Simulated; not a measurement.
With DFT-PBE with PAW potentials, Mg in the hcp (Mg type) structure (P6_3/mmc) relaxes to a = 3.210 Å, c = 5.141 Å. Mg has 12 nearest neighbours from 3.17 Å (anticuboctahedral).

Electronic character: metallic (no gap).

Measured, for comparison: V (Å³/atom) 22.65 [static lattice; 0 K; as given in K. Lejaeghere, V. Van Speybroeck, G. Van Oost et al., Critical reviews in solid state and materials sciences (2013), arXiv:1204.2733] against 22.94. The calculation is for a static lattice.

Symmetry was held in the PBE relaxation. Axis ratios of metals converge slowly with the k-mesh, so a and c are less sure than the volume.

Potentials: the later of the program's two PAW sets.
